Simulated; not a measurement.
With DFT-LDA with PAW potentials, TlCl in the CsCl type structure (Pm-3m) relaxes to a = 3.694 Å. Tl has 8 nearest neighbours from 3.20 Å (cubic); Cl has 8 nearest neighbours from 3.20 Å (cubic). Its formation energy from the elements is -0.90 eV/atom, with no fitted shifts.

It is gapped at this level: 1.57 eV (direct). The valence maximum lies at X and the conduction minimum at X (3 equivalent valleys). HSE06 on the same cell gives 2.46 eV. Gap from LDA with spin–orbit coupling: 0.89 eV. The electron mass is 0.12, 0.25, 0.25 mₑ (principal values). The hole mass is 0.17, 0.50, 0.50 mₑ (principal values).

The bulk modulus is 37.6 GPa. The relaxed-ion elastic constants in GPa are C11 = 55.0, C12 = 28.9, C44 = 14.6. The elastic constants imply a Debye temperature near 151 K. Perturbation theory gives ε∞ = 6.34. Born charges are Tl +2.17, Cl -2.17 e. Bader charges are Tl +0.65, Cl -0.65 e.

Measured, for comparison: ε∞ 4.76 [room temperature; 300 K; as given in arXiv:1907.03971] against 6.34; ΔH_f (eV/atom) -1.06 [room temperature; 298 K; as given in Amanda Wang, Ryan Kingsbury, Matthew McDermott et al., Scientific Reports (2021), doi:10.1038/s41598-021-94550-5] against -0.90. The calculation is for a static lattice.

The LDA relaxation kept the symmetry of its start. The references are the lowest solids computed at this level, not always the standard phases (solids in place of the gases). Scalar-relativistic: spin–orbit coupling is off unless named, which matters more the heavier the elements.

Potentials: the later of the program's two PAW sets.
